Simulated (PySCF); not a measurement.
**AlH3Cl− (SMILES [AlH3-][Cl]) at M06-2X/STO-3G**

Aim: the vertical singlet–triplet gap of AlH3Cl− at M06-2X/STO-3G, from 2 runs. The job is set up through a Python script.

The calculation is run with PySCF 2.14.0.

12 further runs of the same task are left out: 1 that didn't finish, 11 set aside as unsound or not needed.

## (1) The system as given

AlH3Cl−: 5 atoms, total charge -1, spin state singlet. As SMILES, `[AlH3-][Cl]`. The shape comes from GFN2-xTB, which is rough for such elements, and wasn't checked as a minimum.

Bond lengths: Al1–Cl2 2.098 Å, Al1–H3 1.609 Å, Al1–H4 1.608 Å, Al1–H5 1.608 Å. Angles: Cl2–Al1–H3 107.0°, Cl2–Al1–H4 107.0°, Cl2–Al1–H5 107.1°, H3–Al1–H4 111.8°, H3–Al1–H5 111.7°, H4–Al1–H5 111.8°.

## (2) The energy at M06-2X/STO-3G

geometry.xyz reads:

```xyz
5
AlClH3
Al     0.109160    -0.000440    -0.082500
Cl    -1.562720    -0.002110     1.184250
H      0.226090     1.478490    -0.704190
H     -0.160190    -1.106410    -1.218300
H      1.387660    -0.369540     0.820730
```

calc.py reads:

```python
# [AlH3-][Cl]
from pyscf import gto, dft

mol = gto.M(
    atom='geometry.xyz',
    charge=-1,
    verbose=3,
    basis='sto-3g',
    max_memory=1860,
)

mf = dft.RKS(mol, xc='m06-2x')
mf.conv_tol = 1e-10
mf.grids.level = 5
mf.kernel()
if not mf.converged:
    mf = mf.newton().run(mf.mo_coeff, mf.mo_occ)

energy = mf.e_tot
print('E(%s) = %.9f' % ('M06-2X', energy))
```

The run is started by

```sh
$ OMP_NUM_THREADS=1 python calc.py
```

The program printed:

```text
converged SCF energy = -696.512146933783
E(M06-2X) = -696.512146934
```

Run time: 4.8 s. Hardware: 1 thread of Arm Neoverse N1, shared host; peak memory 0.21 GiB.

## (3) The triplet, same level

job.py reads:

```python
from pyscf import gto, dft

mol = gto.Mole()
mol.atom = '''
Al     0.206283    -0.000831    -0.155902
Cl    -2.953113    -0.003987     2.237908
H      0.427248     2.793941    -1.330726
H     -0.302715    -2.090812    -2.302253
H      2.622297    -0.698329     1.550955
'''
mol.verbose = 4
mol.spin = 2
mol.basis = 'sto-3g'
mol.max_memory = 1860
mol.unit = 'bohr'
mol.charge = -1
mol.build()

mf = dft.UKS(mol, xc='m06-2x')
mf.conv_tol = 1e-10
mf.grids.level = 5
mf.kernel()
if not mf.converged:
    mf = mf.newton().run(mf.mo_coeff, mf.mo_occ)

energy = mf.e_tot
print('E = %.10f Eh' % energy)
```

The run is started by

```sh
$ OMP_NUM_THREADS=1 python job.py
```

The program printed:

```text
PySCF version 2.14.0

[INPUT] num. atoms = 5
[INPUT] num. electrons = 34
[INPUT] charge = -1
[INPUT] spin (= nelec alpha-beta = 2S) = 2
[INPUT] symmetry False subgroup None
[INPUT] Mole.unit = bohr
[INPUT] Symbol           X                Y                Z      unit          X                Y                Z       unit  Magmom
[INPUT]  1 Al     0.109160262600  -0.000439746262  -0.082499785537 AA    0.206283000000  -0.000831000000  -0.155902000000 Bohr   0.0
[INPUT]  2 Cl    -1.562720100872  -0.002109829540   1.184249913736 AA   -2.953113000000  -0.003987000000   2.237908000000 Bohr   0.0
[INPUT]  3 H      0.226089905011   1.478489905855  -0.704189873179 AA    0.427248000000   2.793941000000  -1.330726000000 Bohr   0.0
[INPUT]  4 H     -0.160189879404  -1.106410062718  -1.218299821372 AA   -0.302715000000  -2.090812000000  -2.302253000000 Bohr   0.0
[INPUT]  5 H      1.387659812664  -0.369539792525   0.820730041162 AA    2.622297000000  -0.698329000000   1.550955000000 Bohr   0.0

nuclear repulsion = 78.1966886811671
number of shells = 13
number of NR pGTOs = 63
number of NR cGTOs = 21
basis = sto-3g
ecp = {}

******** <class 'pyscf.dft.uks.UKS'> ********
method = UKS
initial guess = minao
damping factor = 0
level_shift factor = 0
DIIS = <class 'pyscf.scf.diis.CDIIS'>
diis_start_cycle = 1
diis_space = 8
diis_damp = 0
SCF conv_tol = 1e-10
SCF conv_tol_grad = None
SCF max_cycles = 50
direct_scf = True
direct_scf_tol = 1e-13
number electrons alpha = 18  beta = 16
XC library pyscf.dft.libxc version 7.0.0
    S. Lehtola, C. Steigemann, M. J.T. Oliveira, and M. A.L. Marques.,  SoftwareX 7, 1–5 (2018)
XC functionals = m06-2x
    Y. Zhao and D. G. Truhlar.,  Theor. Chem. Acc. 120, 215 (2008)
    Y. Zhao and D. G. Truhlar.,  Theor. Chem. Acc. 120, 215 (2008)
radial grids:
    Treutler-Ahlrichs [JCP 102, 346 (1995); DOI:10.1063/1.469408] (M4) radial grids

becke partition: Becke, JCP 88, 2547 (1988); DOI:10.1063/1.454033
pruning grids: <function nwchem_prune>
grids dens level: 5
symmetrized grids: False
atomic radii adjust function: <function treutler_atomic_radii_adjust>
small_rho_cutoff = 0
Set gradient conv threshold to 1e-05
tot grids = 156720
init E= -695.885041513097
[... the frontier-level lines of each cycle are left out ...]



cycle= 1 E= -696.047120154186  delta_E= -0.162  |g|= 0.13  |ddm|= 2.72


cycle= 2 E= -696.070501774454  delta_E= -0.0234  |g|= 0.0798  |ddm|=  1.1


cycle= 3 E= -696.081157925491  delta_E= -0.0107  |g|= 0.0158  |ddm|= 0.304


cycle= 4 E= -696.08224407541  delta_E= -0.00109  |g|= 0.00918  |ddm|= 0.163


cycle= 5 E= -696.082919687777  delta_E= -0.000676  |g|= 0.00771  |ddm|= 0.122


cycle= 6 E= -696.083526950594  delta_E= -0.000607  |g|= 0.00584  |ddm|= 0.144


cycle= 7 E= -696.084257687528  delta_E= -0.000731  |g|= 0.00525  |ddm|= 0.224


cycle= 8 E= -696.084431437362  delta_E= -0.000174  |g|= 0.00517  |ddm|= 0.0465


cycle= 9 E= -696.084628491726  delta_E= -0.000197  |g|= 0.00518  |ddm|= 0.0519


cycle= 10 E= -696.085000792101  delta_E= -0.000372  |g|= 0.00507  |ddm|= 0.0955


cycle= 11 E= -696.086224583006  delta_E= -0.00122  |g|= 0.00228  |ddm|= 0.402


cycle= 12 E= -696.086144310644  delta_E= 8.03e-05  |g|= 0.00415  |ddm|= 0.0687


cycle= 13 E= -696.086276479236  delta_E= -0.000132  |g|= 0.00331  |ddm|= 0.245


cycle= 14 E= -696.086325131802  delta_E= -4.87e-05  |g|= 0.000749  |ddm|= 0.101


cycle= 15 E= -696.08632252902  delta_E= 2.6e-06  |g|= 0.00102  |ddm|= 0.0111


cycle= 16 E= -696.086328167063  delta_E= -5.64e-06  |g|= 0.000538  |ddm|= 0.0156


cycle= 17 E= -696.08632986684  delta_E= -1.7e-06  |g|= 0.000208  |ddm|= 0.022


cycle= 18 E= -696.086330155274  delta_E= -2.88e-07  |g|= 1.15e-05  |ddm|= 0.0064


cycle= 19 E= -696.086330156313  delta_E= -1.04e-09  |g|= 1.98e-06  |ddm|= 0.000281


cycle= 20 E= -696.086330156378  delta_E= -6.57e-11  |g|= 1.5e-06  |ddm|= 9.33e-05


Extra cycle  E= -696.086330156388  delta_E= -9.32e-12  |g|= 9.07e-07  |ddm|= 1.52e-05
converged SCF energy = -696.086330156388  <S^2> = 2.0013496  2S+1 = 3.0008996
E = -696.0863301564 Eh
```

It took 19 s on 1 thread of Arm Neoverse N1, shared host; peak memory 0.22 GiB.

## (4) Outcome

At M06-2X/STO-3G:

```
                                                      quantity          value
                                         singlet: total energy  -696.51215 Eh
                                          singlet: HOMO energy        0.07 eV
                                          singlet: LUMO energy       16.31 eV
singlet: HOMO–LUMO gap (to an unbound level, set by the basis)       16.24 eV
                                         triplet: total energy  -696.08633 Eh
                   triplet: HOMO energy (highest over α and β)       11.48 eV
                                                 triplet: ⟨S²⟩          2.001
              vertical energy of the triplet above the singlet      11.587 eV
```

**Reading.** At this shape the triplet lies 11.59 eV (267 kcal/mol) above the singlet. For an anion a state so high probably lies above electron detachment. In a minimal basis such a difference can be off by several eV, whatever the method. Mulliken charges (singlet) run from -0.63 on Cl2 to +0.70 on Al1; they depend strongly on the basis. The HOMO (singlet) lies at positive energy, 0.07 eV; only total energies tell whether the electron is bound. The HOMO (triplet) lies at positive energy, 11.48 eV; only total energies tell whether the electron is bound.
